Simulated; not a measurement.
**BH₂O (doublet): one geometry, many settings at distance O2–H4 = 3.234 Å**

Aim: run BH₂O (doublet) at one geometry under a spread of methods and options, and see what each costs and gives.

Computed with an electronic-structure code, Gaussian basis. Level: the settings change from run to run.

39 further runs of the same task are left out: 12 for a known fault of the program, 3 for a mislabelled method, 19 that didn't finish, 5 set aside as unsound or not needed.

## Step 1: The geometry

The geometry derives from a PBE0/def2-TZVP stationary point (not a proven minimum). One bond is set to the value named and the two fragments are kept rigid.

4 atoms, charge 0, spin multiplicity 2.

Atoms are counted from 1 here; the program's logs count them from 0.

Bond lengths: B1–O2 1.333 Å, B1–H3 1.201 Å. Angles: O2–B1–H3 121.0°.

## Step 2: BCCD(T) on ROHF/cc-pVDZ

Input file in.yaml:

```yaml
crystal:
  periodic: [false, false, false]
  atoms:
    - {symbol: B, position_ang: [0.000000, -0.179492, 0.794843]}
    - {symbol: O, position_ang: [0.000000, 0.219668, -0.477045]}
    - {symbol: H, position_ang: [0.000000, 0.617909, 1.692490]}
    - {symbol: H, position_ang: [0.000000, -2.179590, -2.645527]}
basis:
  gaussian: {orbitals: cc-pVDZ}
magnetization: {spin_polarized: false, initial_magnetization: 1}
correlation: {method: bccd_t, electrons: outside_noble_gas}
scf: {lower_state_search: off}
output: {forces: true}
```

Command:

```bash
$ dft run in.yaml --threads 1 --pin off --events-out ev --progress --plain --max-ram 2393MiB
```

Output, shortened:

```text
Functional definition: HF
  name "HF"
  cite "Fock, Z. Phys. 61, 126 (1930) doi:10.1007/BF01340294"
  parent pbe
[...]
345 factors; integrals over basis functions are off by at most 1.1e-3 eV
[...]
mean field -2737.27085593 eV, -100.5928485665 hartree, gradient 2.7e-6 eV, S^2 0.750000; 0 other end points of the search recorded, 0 dependent functions left out
2 core orbitals not correlated: weight in the atoms' cores, before any rotation towards them, 1.000 or more for the frozen orbitals, at most 0.000 for the correlated occupied ones
reference -2737.27085593 eV, -100.5928485665 hartree; 6, 5 occupied and 30, 31 virtual orbitals, 345 factors
second order -7.99626039 eV of doubles, -0.00008274 eV of singles
cycle   1  -7.40105238 eV  change    6.0e-1 eV  update   1.5e-1
[...]
cycle  13  -8.00261901 eV  change    2.0e-6 eV  update   4.3e-6
perturbative correction -0.44849432 eV, -0.0164818623 hartree
[...]
Total energy: -2745.72196925 eV, -100.9034212529 hartree
Atom 0 at     0.000000    -0.179492     0.794843 Å, force     0.000000     4.251997    -6.416533 eV/Å
Atom 1 at     0.000000     0.219668    -0.477045 Å, force    -0.000000    -3.146926     5.307316 eV/Å
Atom 2 at     0.000000     0.617909     1.692490 Å, force     0.000000    -1.101510     1.117463 eV/Å
Atom 3 at     0.000000    -2.179590    -2.645527 Å, force    -0.000000    -0.003561    -0.008247 eV/Å
Dipole moment:     0.000000    -0.108126     0.452909 e Å
Checks for a lower state left out: starts, cluster_reference, orbital_swaps, neighbouring_geometries, increment
```

It took 2.7 s on 1 thread of Arm Neoverse V1, shared host.

From the report: correlation -8.4511 eV; largest double amplitude 0.11.

## Step 3: HF/cc-pVDZ

in.yaml: that of step 2 with these lines changed.

```diff
@@ -10,4 +10,4 @@
 magnetization: {spin_polarized: false, initial_magnetization: 1}
-correlation: {method: bccd_t, electrons: outside_noble_gas}
-scf: {lower_state_search: off}
-output: {forces: true}
+hamiltonian: {xc: hf}
+accuracy: high
+output: {forces: true, orbitals: {seedname: orbitals}}
```

Launched as before.

Output, shortened:

```text
Functional definition: HF
  name "HF"
  cite "Fock, Z. Phys. 61, 126 (1930) doi:10.1007/BF01340294"
  parent pbe
[...]
741 factors; integrals over basis functions are off by at most 3.4e-9 eV
[...]
mean field -2737.27092394 eV, -100.5928510661 hartree, gradient 1.2e-8 eV, S^2 0.750000; 0 other end points of the search recorded, 0 dependent functions left out
[...]
reference -2737.27092394 eV, -100.5928510661 hartree; 8, 7 occupied and 30, 31 virtual orbitals, 741 factors
Total energy: -2737.27092394 eV, -100.5928510661 hartree
Atom 0 at     0.000000    -0.179492     0.794843 Å, force     0.000000     6.301005    -9.451057 eV/Å
Atom 1 at     0.000000     0.219668    -0.477045 Å, force    -0.000000    -4.562473     8.275997 eV/Å
Atom 2 at     0.000000     0.617909     1.692490 Å, force    -0.000000    -1.730736     1.187837 eV/Å
Atom 3 at     0.000000    -2.179590    -2.645527 Å, force    -0.000000    -0.007795    -0.012776 eV/Å
Dipole moment:     0.000000    -0.211263     0.691562 e Å
```

Run time: 0.42 s. Hardware: 1 thread of Arm Neoverse V1, shared host.

## Step 4: BCCD(T)/6-31G*

in.yaml: that of step 3 with these lines changed.

```diff
@@ -8,6 +8,7 @@
 basis:
-  gaussian: {orbitals: cc-pVDZ}
+  gaussian: {orbitals: "6-31G*"}
 magnetization: {spin_polarized: false, initial_magnetization: 1}
-hamiltonian: {xc: hf}
+hamiltonian: {xc: {name: r2SCAN}}
+correlation: {method: bccd_t, electrons: valence}
 accuracy: high
-output: {forces: true, orbitals: {seedname: orbitals}}
+output: {forces: true}
```

Launched as before.

Output, shortened:

```text
Functional definition: r2SCAN
  name "r2SCAN"
  cite "Furness, Kaplan, Ning, Perdew & Sun, J. Phys. Chem. Lett. 11, 8208 (2020) doi:10.1021/acs.jpclett.0c02405"
  cite "Furness, Kaplan, Ning, Perdew & Sun, J. Phys. Chem. Lett. 11, 9248 (2020) doi:10.1021/acs.jpclett.0c03077"
  parent r2scan
[...]
652 factors; integrals over basis functions are off by at most 2.7e-9 eV
[...]
mean field -2750.77093587 eV, -101.0889673536 hartree, gradient 1.1e-8 eV, S^2 0.750000; 0 other end points of the search recorded, 0 dependent functions left out
unrestricted determinant -2737.30453488 eV, -100.5940862453 hartree, S^2 1.3257
2 core orbitals not correlated: weight in the atoms' cores, before any rotation towards them, 1.000 or more for the frozen orbitals, at most 0.000 for the correlated occupied ones
reference -2736.64776301 eV, -100.5699503242 hartree; 6, 5 occupied and 26, 27 virtual orbitals, 652 factors
second order -8.38095632 eV of doubles, -0.30386891 eV of singles
cycle   1  -7.21190625 eV  change     1.4e0 eV  update   1.9e-1
[...]
cycle  29  -8.07371258 eV  change   3.3e-10 eV  update  9.0e-10
perturbative correction -0.44097968 eV, -0.0162057043 hartree
[...]
Total energy: -2745.16245527 eV, -100.8828594931 hartree
Atom 0 at     0.000000    -0.179492     0.794843 Å, force    -0.000000     4.464267    -6.388212 eV/Å
Atom 1 at     0.000000     0.219668    -0.477045 Å, force    -0.000000    -3.178423     5.519301 eV/Å
Atom 2 at     0.000000     0.617909     1.692490 Å, force    -0.000000    -1.279361     0.876251 eV/Å
Atom 3 at     0.000000    -2.179590    -2.645527 Å, force    -0.000000    -0.006483    -0.007340 eV/Å
Dipole moment:    -0.000000    -0.120262     0.474255 e Å
```

Run time: 13 s. Hardware: 1 thread of Arm Neoverse V1, shared host; peak memory 0.26 GiB.

From the report: correlation -8.5147 eV; largest double amplitude 0.11.

## Step 5: BCCD/def2-SVP

in.yaml: that of step 4 with these lines changed.

```diff
@@ -8,7 +8,6 @@
 basis:
-  gaussian: {orbitals: "6-31G*"}
+  gaussian: {orbitals: def2-SVP, point_charges: [{charge: 0.50, position_ang: [3.550, 0.624, -0.551]}]}
 magnetization: {spin_polarized: false, initial_magnetization: 1}
-hamiltonian: {xc: {name: r2SCAN}}
-correlation: {method: bccd_t, electrons: valence}
+hamiltonian: {xc: {name: PBE0}}
+correlation: {method: bccd, electrons: all}
 accuracy: high
-output: {forces: true}
```

The command is unchanged.

Output, shortened:

```text
Functional definition: PBE0
  name "PBE0"
  cite "Adamo & Barone, J. Chem. Phys. 110, 6158 (1999) doi:10.1063/1.478522"
  cite "Perdew, Burke & Ernzerhof, Phys. Rev. Lett. 77, 3865 (1996) doi:10.1103/PhysRevLett.77.3865"
  parent pbe
[...]
752 factors; integrals over basis functions are off by at most 3.2e-9 eV
[...]
mean field -2747.07879716 eV, -100.9532837588 hartree, gradient 8.0e-9 eV, S^2 0.750000; 1 other end points of the search recorded, 0 dependent functions left out
unrestricted determinant -2735.23131281 eV, -100.5178967394 hartree, S^2 1.2836
reference -2734.73487869 eV, -100.4996531220 hartree; 8, 7 occupied and 30, 31 virtual orbitals, 752 factors
second order -8.63546774 eV of doubles, -0.26354883 eV of singles
cycle   1  -7.54468531 eV  change     1.3e0 eV  update   1.9e-1
[...]
cycle  29  -8.35166682 eV  change   9.7e-10 eV  update  9.6e-10
Total energy: -2743.08654551 eV, -100.8065712167 hartree
```

Wall time 5.5 s (1 thread of Arm Neoverse V1, shared host).

From the report: correlation -8.3517 eV; largest double amplitude 0.10.

## Step 6: The runs in one table

```
                                                  level         correlated  functions  energy (eV)    time
                                BCCD(T) on ROHF/cc-pVDZ  outside noble gas         38   -2745.7220   2.7 s
                                             HF/cc-pVDZ                            38   -2737.2709  0.42 s
                    BCCD(T)/6-31G* (on r2SCAN orbitals)            valence         34   -2745.1625    13 s
BCCD/def2-SVP (beside a point charge, on PBE0 orbitals)                all         38   -2743.0865   5.5 s
```

## Step 7: Results

| quantity | value |
| --- | --- |
| runs | 4 |
| quickest | HF/cc-pVDZ, 0.42 s |
| slowest | BCCD(T)/6-31G* (on r2SCAN orbitals), 13 s |

In words: Total energies in different bases, with other cores or another treatment of relativity can't be set against each other. BCCD(T)/6-31G* (on r2SCAN orbitals) took 31 times as long as HF/cc-pVDZ; the jobs differ in more than the method.
